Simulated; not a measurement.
# PH₄+ (singlet): inputs that go wrong at scale of all distances = 1.721

3 inputs are run for PH₄+ (singlet) as typed; the log has to tell whether the result can be used and what must change.

Method: the settings change from run to run; program: unnamed code, Gaussian basis.

15 further runs of the same task are left out: 4 for a known fault of the program, 8 that didn't finish, 3 set aside as unsound or not needed.

### 1 The geometry

The geometry derives from a PBE0/def2-TZVP stationary point (not a proven minimum). All distances are scaled together.

5 atoms, charge 1, spin multiplicity 1.

Atoms are counted from 1 here; the program's logs count them from 0.

No contacts short enough for the rule that draws bonds.

### 2 Input 1

File in.yaml:

```yaml
crystal:
  periodic: [false, false, false]
  atoms:
    - {symbol: P, position_ang: [0.000000, 0.000000, 0.000000]}
    - {symbol: H, position_ang: [1.389145, 1.394497, 1.391430]}
    - {symbol: H, position_ang: [-1.395695, -1.387432, 1.391938]}
    - {symbol: H, position_ang: [-1.387682, 1.388878, -1.398492]}
    - {symbol: H, position_ang: [1.394232, -1.395943, -1.384876]}
basis:
  gaussian: {orbitals: STO-3G}
total_charge: 1
correlation: {method: sc_nevpt2, electrons: valence, active_space: {window: {electrons: 4, orbitals: 2}, states: [{multiplicity: 1, weights: [0.5, 0.5, 1]}], root: 2}}
output: {forces: true}
```

Launch:

```bash
> dft run in.yaml --threads 1 --pin off --events-out ev --progress --plain --max-ram 2393MiB
```

Standard output:

```text
Functional definition: HF
  name "HF"
  cite "Fock, Z. Phys. 61, 126 (1930) doi:10.1007/BF01340294"
  parent pbe
  exchange = exact_x
  correlation = 0
196 factors; integrals over basis functions are off by at most 2.5e-8 eV
mean field evaluation 1: about -9203.1117 eV, gradient 6.5e0 eV
mean field evaluation 2: about -9203.0924 eV, gradient 6.4e0 eV
mean field evaluation 4: about -9203.3363 eV, gradient 1.0e0 eV
mean field evaluation 8: about -9203.3430 eV, gradient 5.9e-6 eV
mean field evaluation 16: about -9192.2265 eV, gradient 8.3e-2 eV
mean field evaluation 32: about -9197.0307 eV, gradient 4.7e0 eV
mean field evaluation 64: about -9203.3708 eV, gradient 1.5e-1 eV
mean field evaluation 96: about -9200.9519 eV, gradient 1.5e1 eV
mean field -9203.34300294 eV, -338.2166171082 hartree, gradient 5.9e-6 eV, S^2 0.000000; 11 other end points of the search recorded, 0 dependent functions left out; unrestricted orbitals would lower it
reference -9203.34300294 eV, -338.2166171082 hartree; 9, 9 occupied and 4, 4 virtual orbitals, 196 factors
Error: 3 states are sought, and the space of determinants holds 1 states of this symmetry and spin
```

It took 0.12 s on 1 thread of Arm Neoverse V2, shared host.

**Diagnosis.** The run stopped with an error. It says: «3 states are sought, and the space of determinants holds 1 states of this symmetry and spin». Cure: ask for fewer states or enlarge the space.

### 3 Input 2

File in.yaml:

```yaml
crystal:
  periodic: [false, false, false]
  atoms:
    - {symbol: P, position_ang: [0.000000, 0.000000, 0.000000]}
    - {symbol: H, position_ang: [1.389145, 1.394497, 1.391430]}
    - {symbol: H, position_ang: [-1.395695, -1.387432, 1.391938]}
    - {symbol: H, position_ang: [-1.387682, 1.388878, -1.398492]}
    - {symbol: H, position_ang: [1.394232, -1.395943, -1.384876]}
basis:
  gaussian: {orbitals: 6-31G}
total_charge: 1
correlation: {method: fic_mrcisd_q, electrons: outside_noble_gas, active_space: {window: {electrons: 2, orbitals: 2}}}
scf: {omitted_lower_state_checks: [cluster_reference]}
magnetization: {spin_polarized: true, initial_magnetization: 0}
```

Launched as before.

Standard output:

```text
Error: invalid value for `correlation.active_space`: it starts from restricted Hartree–Fock orbitals; set hamiltonian.xc: hf without magnetization.spin_polarized
```

It took 0.03 s on 1 thread of Arm Neoverse V2, shared host.

What is wrong: The run was refused. An active space is asked on unrestricted orbitals. To mend it, drop spin_polarized: true.

### 4 Input 3

File in.yaml:

```yaml
crystal:
  periodic: [false, false, false]
  atoms:
    - {symbol: P, position_ang: [0.000000, 0.000000, 0.000000]}
    - {symbol: H, position_ang: [1.389145, 1.394497, 1.391430]}
    - {symbol: H, position_ang: [-1.395695, -1.387432, 1.391938]}
    - {symbol: H, position_ang: [-1.387682, 1.388878, -1.398492]}
    - {symbol: H, position_ang: [1.394232, -1.395943, -1.384876]}
basis:
  gaussian: {orbitals: 6-31G}
total_charge: 1
correlation: {active_space: {ras: {orbitals: [4, 0, 12], electrons: 9, max_holes: 2, max_particles: 2}, fixed_orbitals: true}}
accuracy: high
scf: {lower_state_search: full}
```

The command is unchanged.

Standard output:

```text
Functional definition: HF
  name "HF"
  cite "Fock, Z. Phys. 61, 126 (1930) doi:10.1007/BF01340294"
  parent pbe
  exchange = exact_x
  correlation = 0
456 factors; integrals over basis functions are off by at most 2.6e-9 eV
mean field evaluation 1: about -9309.8860 eV, gradient 1.9e1 eV
mean field evaluation 2: about -9309.8843 eV, gradient 1.9e1 eV
mean field evaluation 4: about -9311.8169 eV, gradient 5.4e-1 eV
mean field evaluation 8: about -9311.8183 eV, gradient 3.1e-7 eV
mean field -9311.81830128 eV, -342.2030107950 hartree, gradient 2.8e-8 eV, S^2 0.000000; 0 other end points of the search recorded, 0 dependent functions left out
reference -9311.81830128 eV, -342.2030107950 hartree; 9, 9 occupied and 12, 12 virtual orbitals, 456 factors
Error: 9 electrons in 16 orbitals form no window around the highest filled level of the reference
```

Wall time 0.12 s (1 thread of Arm Neoverse V2, shared host).

**Diagnosis.** The run stopped with an error. The electron count of the restricted space is wrong. Fix: count the correlated electrons again.

### 5 Summary

```
input                level                ended                                                                                        cause    time
    1   NEVPT2(4,2)/STO-3G  stopped by an error  3 states are sought, and the space of determinants holds 1 states of this symmetry and spin  0.12 s
    2  MRCISD+Q(2,2)/6-31G              refused                                            an active space is asked on unrestricted orbitals  0.03 s
    3           CISD/6-31G  stopped by an error                                          the electron count of the restricted space is wrong  0.12 s
```

2 stopped by an error, 1 refused.
